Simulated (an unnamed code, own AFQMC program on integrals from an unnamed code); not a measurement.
# SiH₂O (triplet): AFQMC on the coupled-cluster ladder at distance O1–H3 along a hydrogen transfer = 1.203 Å, cc-pVTZ

How near does AFQMC come to the top of the ladder for SiH₂O (triplet)?

Program: unnamed code, Gaussian basis, and an in-house AFQMC program on its integrals; all values are calculated. Level of theory: cc-pVTZ, frozen cores. These are calculated values, not measurements.

To be run: PBE (unrestricted); CCSD(T) on UHF; r2SCAN (unrestricted); PBE0 (unrestricted); B3LYP (unrestricted); wB97M-V (unrestricted); CCSDT(Q) on UHF; B2PLYP (unrestricted); CCSD(T) on UHF; CCSD(T) on UHF; Phaseless AFQMC, CISD trial on UHF.

## Step 1: The geometry

The geometry derives from fragments relaxed apart (PBE0/def2-TZVP) and kept rigid, so it is no stationary point. A hydrogen atom is moved between rigid fragments.

4 atoms, charge 0, spin multiplicity 3.

Atoms are counted from 1 here; the program's logs count them from 0.

Bond lengths: O1–H2 0.960 Å, O1–H3 1.203 Å, H3–Si4 1.537 Å. Angles: H2–O1–H3 105.1°, O1–H3–Si4 180.0°.

## Step 2: PBE (unrestricted)

File in.yaml:

```yaml
crystal:
  periodic: [false, false, false]
  atoms:
    - {symbol: O, position_ang: [-0.923423, -0.231644, 0.000000]}
    - {symbol: H, position_ang: [-1.172732, 0.694932, 0.000000]}
    - {symbol: H, position_ang: [0.279577, -0.231644, 0.000000]}
    - {symbol: Si, position_ang: [1.816577, -0.231644, 0.000000]}
basis:
  gaussian: {orbitals: cc-pVTZ}
magnetization: {spin_polarized: true, initial_magnetization: 2}
hamiltonian: {xc: {name: PBE}}
output: {orbitals: {seedname: orbitals}}
```

Started as:

```sh
dft run in.yaml --threads 1 --pin off --events-out ev --progress --plain --max-ram 5632MiB --backend cpu
```

Output:

```text
Functional definition: PBE
  name "PBE"
  cite "Perdew, Burke & Ernzerhof, Phys. Rev. Lett. 77, 3865 (1996) doi:10.1103/PhysRevLett.77.3865"
  parent pbe
  parameter kappa = 0.804
  parameter beta = 0.06672455060314922
  exchange = pbe_x(kappa = kappa, mu = beta*pi^2/3)
  correlation = pbe_c(beta = beta)
562 factors; their error is unknown
mean field evaluation 1: about -9939.6559 eV, gradient 4.6e1 eV
mean field evaluation 2: about -9763.2024 eV, gradient 1.4e2 eV
mean field evaluation 4: about -9941.3417 eV, gradient 3.2e1 eV
mean field evaluation 8: about -9947.5554 eV, gradient 1.9e-1 eV
mean field evaluation 16: about -9947.5290 eV, gradient 2.4e-4 eV
mean field evaluation 32: about -9946.2231 eV, gradient 4.5e0 eV
mean field evaluation 64: about -9947.4307 eV, gradient 1.3e-3 eV
mean field -9947.52902603 eV, -365.5649490291 hartree, gradient 5.1e-6 eV, S^2 2.005378; 7 other end points of the search recorded, 0 dependent functions left out
reference -9947.52905500 eV, -365.5649500940 hartree; 13, 11 occupied and 79, 81 virtual orbitals, 562 factors
Total energy: -9947.52905500 eV, -365.5649500940 hartree
```

Run time: 6.5 s. Hardware: 1 thread of AMD EPYC 7R13 (Zen 3), shared host; peak memory 1.9 GiB.

From the report: ⟨S²⟩ of the determinant 2.005 (pure triplet: 2.00).

## Step 3: CCSD(T) on UHF

Edit in.yaml of step 2 so:

```diff
@@ -10,3 +10,2 @@
 magnetization: {spin_polarized: true, initial_magnetization: 2}
-hamiltonian: {xc: {name: PBE}}
-output: {orbitals: {seedname: orbitals}}
+correlation: {method: ccsd_t, electrons: outside_noble_gas, hamiltonian_folder: ham}
```

Started as:

```sh
dft run in.yaml --threads 1 --pin off --events-out ev --progress --plain --max-ram 16896MiB --backend cuda --devices 0, --max-vram 18GiB
```

Output, shortened:

```text
Functional definition: HF
  name "HF"
  cite "Fock, Z. Phys. 61, 126 (1930) doi:10.1007/BF01340294"
  parent pbe
[...]
550 factors; integrals over basis functions are off by at most 1.0e-3 eV
[...]
mean field -9927.70018499 eV, -364.8362525616 hartree, gradient 1.8e-6 eV, S^2 2.043289; 21 other end points of the search recorded, 0 dependent functions left out
determinant -9927.70018499 eV, -364.8362525616 hartree, with singles and doubles -9937.55958464 eV, -365.1985788158 hartree
determinant -9927.64563768 eV, -364.8342479848 hartree, with singles and doubles -9937.48595804 eV, -365.1958730879 hartree
determinant -9927.31861169 eV, -364.8222300012 hartree, with singles and doubles -9937.10218703 eV, -365.1817697637 hartree
determinant -9927.13707714 eV, -364.8155587296 hartree, with singles and doubles -9937.19162154 eV, -365.1850564212 hartree
[...]
determinant -9927.70018499 eV, -364.8362525616 hartree, with singles and doubles -9937.47584242 eV, -365.1955013458 hartree
determinant -9927.64563768 eV, -364.8342479848 hartree, with singles and doubles -9937.40225818 eV, -365.1927971750 hartree
determinant -9927.31861169 eV, -364.8222300012 hartree, with singles and doubles -9937.09805963 eV, -365.1816180845 hartree
determinant -9927.13707714 eV, -364.8155587296 hartree, with singles and doubles -9937.07851692 eV, -365.1808999030 hartree
6 core orbitals not correlated: weight in the atoms' cores, before any rotation towards them, 1.000 or more for the frozen orbitals, at most 0.000 for the correlated occupied ones
reference -9927.70018499 eV, -364.8362525616 hartree; 7, 5 occupied and 79, 81 virtual orbitals, 550 factors
second order -9.09141211 eV of doubles, -0.00000000 eV of singles
cycle   1  -9.77565815 eV  change   -7.3e-7 eV  update   4.1e-6
perturbative correction -0.37601822 eV, -0.0138184147 hartree
Total energy: -9937.85186137 eV, -365.2093197873 hartree
```

Wall time 16 s (1 × NVIDIA H100 80GB HBM3 with 1 thread of AMD EPYC 7R13 (Zen 3), shared host); peak host memory 1.9 GiB.

From the report: ⟨S²⟩ of the determinant 2.043 (pure triplet: 2.00); correlation -10.1517 eV; T1 0.025; largest double amplitude 0.05.

This run also writes the integrals to the folder ham.

## Step 4: r2SCAN (unrestricted)

Edit in.yaml of step 3 so:

```diff
@@ -10,2 +10,2 @@
 magnetization: {spin_polarized: true, initial_magnetization: 2}
-correlation: {method: ccsd_t, electrons: outside_noble_gas, hamiltonian_folder: ham}
+hamiltonian: {xc: {name: r2SCAN}}
```

Started as:

```sh
dft run in.yaml --threads 1 --pin off --events-out ev --progress --plain --max-ram 5632MiB --backend cpu
```

Output, shortened:

```text
Functional definition: r2SCAN
  name "r2SCAN"
  cite "Furness, Kaplan, Ning, Perdew & Sun, J. Phys. Chem. Lett. 11, 8208 (2020) doi:10.1021/acs.jpclett.0c02405"
  cite "Furness, Kaplan, Ning, Perdew & Sun, J. Phys. Chem. Lett. 11, 9248 (2020) doi:10.1021/acs.jpclett.0c03077"
  parent r2scan
[...]
562 factors; their error is unknown
[...]
mean field -9951.84568132 eV, -365.7235831854 hartree, gradient 1.4e-6 eV, S^2 2.011180; 6 other end points of the search recorded, 0 dependent functions left out
reference -9951.84569150 eV, -365.7235835593 hartree; 13, 11 occupied and 79, 81 virtual orbitals, 562 factors
Total energy: -9951.84569150 eV, -365.7235835593 hartree
```

It took 14 s on 1 thread of AMD EPYC 7R13 (Zen 3), shared host; peak memory 1.9 GiB.

From the report: ⟨S²⟩ of the determinant 2.011 (pure triplet: 2.00).

## Step 5: PBE0 (unrestricted)

Edit in.yaml of step 4 so:

```diff
@@ -10,2 +10,3 @@
 magnetization: {spin_polarized: true, initial_magnetization: 2}
-hamiltonian: {xc: {name: r2SCAN}}
+hamiltonian: {xc: {name: PBE0}}
+output: {orbitals: {seedname: orbitals}}
```

Same command.

Output:

```text
Functional definition: PBE0
  name "PBE0"
  cite "Adamo & Barone, J. Chem. Phys. 110, 6158 (1999) doi:10.1063/1.478522"
  cite "Perdew, Burke & Ernzerhof, Phys. Rev. Lett. 77, 3865 (1996) doi:10.1103/PhysRevLett.77.3865"
  parent pbe
  parameter a = 0.25
  parameter kappa = 0.804
  parameter beta = 0.06672455060314922
  exchange = (1 - a)*pbe_x(kappa = kappa, mu = beta*pi^2/3) + a*exact_x
  correlation = pbe_c(beta = beta)
571 factors; their error is unknown
mean field evaluation 1: about -9942.0784 eV, gradient 3.9e1 eV
mean field evaluation 2: about -9841.7757 eV, gradient 1.2e2 eV
mean field evaluation 4: about -9947.9111 eV, gradient 3.6e0 eV
mean field evaluation 8: about -9947.9884 eV, gradient 1.2e-1 eV
mean field evaluation 16: about -9948.0205 eV, gradient 1.2e-4 eV
mean field evaluation 32: about -9947.9943 eV, gradient 1.7e0 eV
mean field -9948.02045691 eV, -365.5830087811 hartree, gradient 7.3e-6 eV, S^2 2.009246; 2 other end points of the search recorded, 0 dependent functions left out
reference -9948.02047899 eV, -365.5830095925 hartree; 13, 11 occupied and 79, 81 virtual orbitals, 571 factors
Total energy: -9948.02047899 eV, -365.5830095925 hartree
```

Run time: 3.5 s. Hardware: 1 thread of AMD EPYC 7R13 (Zen 3), shared host; peak memory 1.9 GiB.

From the report: ⟨S²⟩ of the determinant 2.009 (pure triplet: 2.00).

## Step 6: B3LYP (unrestricted)

Edit in.yaml of step 5 so:

```diff
@@ -10,3 +10,2 @@
 magnetization: {spin_polarized: true, initial_magnetization: 2}
-hamiltonian: {xc: {name: PBE0}}
-output: {orbitals: {seedname: orbitals}}
+hamiltonian: {xc: {name: B3LYP}}
```

The command is unchanged.

Output, shortened:

```text
Functional definition: B3LYP
  name "B3LYP"
  cite "Stephens, Devlin, Chabalowski & Frisch, J. Phys. Chem. 98, 11623 (1994) doi:10.1021/j100096a001"
  cite "Becke, Phys. Rev. A 38, 3098 (1988) doi:10.1103/PhysRevA.38.3098"
  cite "Lee, Yang & Parr, Phys. Rev. B 37, 785 (1988) doi:10.1103/PhysRevB.37.785"
  cite "Vosko, Wilk & Nusair, Can. J. Phys. 58, 1200 (1980) doi:10.1139/p80-159"
[...]
571 factors; their error is unknown
[...]
mean field -9954.25273954 eV, -365.8120409434 hartree, gradient 6.5e-6 eV, S^2 2.006824; 5 other end points of the search recorded, 0 dependent functions left out
reference -9954.25291944 eV, -365.8120475546 hartree; 13, 11 occupied and 79, 81 virtual orbitals, 571 factors
Total energy: -9954.25291944 eV, -365.8120475546 hartree
```

Run time: 6 s. Hardware: 1 thread of AMD EPYC 7R13 (Zen 3), shared host; peak memory 1.9 GiB.

From the report: ⟨S²⟩ of the determinant 2.007 (pure triplet: 2.00).

## Step 7: wB97M-V (unrestricted)

Edit in.yaml of step 6 so:

```diff
@@ -10,2 +10,3 @@
 magnetization: {spin_polarized: true, initial_magnetization: 2}
-hamiltonian: {xc: {name: B3LYP}}
+hamiltonian: {xc: {name: wB97M-V}}
+output: {orbitals: {seedname: orbitals}}
```

Same command.

Output, shortened:

```text
Functional definition: wB97M-V
  name "wB97M-V"
  cite "Mardirossian & Head-Gordon, J. Chem. Phys. 144, 214110 (2016) doi:10.1063/1.4952647"
  cite "Becke, J. Chem. Phys. 107, 8554 (1997) doi:10.1063/1.475007"
  cite "Vydrov & Van Voorhis, J. Chem. Phys. 133, 244103 (2010) doi:10.1063/1.3521275"
  # Of w^i u^j: cxij and so on, Table III.
[...]
  gx(w, u) = 1 - cx + cx01*u + cx10*w
  gss(w, u) = css00 + css04*u^4 + css10*w + css20*w^2 + css43*w^4*u^3
  gos(w, u) = cos00 + cos10*w + (cos20 + cos21*u)*w^2 + (cos60 + cos61*u)*w^6
[...]
      + integral(e_c_pw_mod_opposite_spin*gos(b97_w_opposite, b97_u_opposite)) + vv10(b, c)
571 factors; their error is unknown
121 factors; integrals over basis functions are off by at most 1.2e-4 eV
[...]
mean field -9952.10709726 eV, -365.7331900438 hartree, gradient 6.9e-6 eV, S^2 2.006124; 2 other end points of the search recorded, 0 dependent functions left out
reference -9952.10712795 eV, -365.7331911718 hartree; 13, 11 occupied and 79, 81 virtual orbitals, 571 factors
Total energy: -9952.10712795 eV, -365.7331911718 hartree
```

Run time: 12 s. Hardware: 1 thread of AMD EPYC 7R13 (Zen 3), shared host; peak memory 1.9 GiB.

From the report: ⟨S²⟩ of the determinant 2.006 (pure triplet: 2.00).

## Step 8: CCSDT(Q) on UHF

Edit in.yaml of step 7 so:

```diff
@@ -10,3 +10,2 @@
 magnetization: {spin_polarized: true, initial_magnetization: 2}
-hamiltonian: {xc: {name: wB97M-V}}
-output: {orbitals: {seedname: orbitals}}
+correlation: {method: ccsdt_q, electrons: outside_noble_gas}
```

Started as:

```sh
dft run in.yaml --threads 1 --pin off --events-out ev --progress --plain --max-ram 16896MiB --backend cuda --devices 0, --max-vram 18GiB
```

Output, shortened:

```text
Functional definition: HF
  name "HF"
  cite "Fock, Z. Phys. 61, 126 (1930) doi:10.1007/BF01340294"
  parent pbe
[...]
1132 factors; integrals over basis functions are off by at most 2.1e-7 eV
[...]
mean field -9927.70021057 eV, -364.8362535016 hartree, gradient 9.0e-6 eV, S^2 2.043289; 21 other end points of the search recorded, 0 dependent functions left out
determinant -9927.70021057 eV, -364.8362535016 hartree, with singles and doubles -9937.55963422 eV, -365.1985806377 hartree
determinant -9927.64566338 eV, -364.8342489291 hartree, with singles and doubles -9937.48600722 eV, -365.1958748953 hartree
determinant -9927.31864407 eV, -364.8222311911 hartree, with singles and doubles -9937.10223444 eV, -365.1817715058 hartree
determinant -9927.13710931 eV, -364.8155599120 hartree, with singles and doubles -9937.19167681 eV, -365.1850584522 hartree
[...]
determinant -9927.64566338 eV, -364.8342489291 hartree, with singles and doubles -9937.40227979 eV, -365.1927979690 hartree
determinant -9927.31864407 eV, -364.8222311911 hartree, with singles and doubles -9937.09808397 eV, -365.1816189790 hartree
determinant -9927.13710931 eV, -364.8155599120 hartree, with singles and doubles -9937.07854900 eV, -365.1809010819 hartree
6 core orbitals not correlated: weight in the atoms' cores, before any rotation towards them, 1.000 or more for the frozen orbitals, at most 0.000 for the correlated occupied ones
reference -9927.70021057 eV, -364.8362535016 hartree; 7, 5 occupied and 79, 81 virtual orbitals, 1132 factors
second order -9.09144207 eV of doubles, -0.00000000 eV of singles
cycle   1  -9.35772756 eV  change   -2.7e-1 eV  update   9.9e-2
[...]
cycle  23  -10.18416698 eV  change    6.6e-8 eV  update   6.4e-7
perturbative correction -0.02553751 eV, -0.0009384863 hartree
Total energy: -9937.90991506 eV, -365.2114532212 hartree
```

It took 28 s on 1 × NVIDIA H100 80GB HBM3 with 1 thread of AMD EPYC 7R13 (Zen 3), shared host; peak host memory 1.9 GiB.

From the report: ⟨S²⟩ of the determinant 2.043 (pure triplet: 2.00); correlation -10.2097 eV; T1 0.028; largest double amplitude 0.07.

(Part 1 of 2 ends here.)
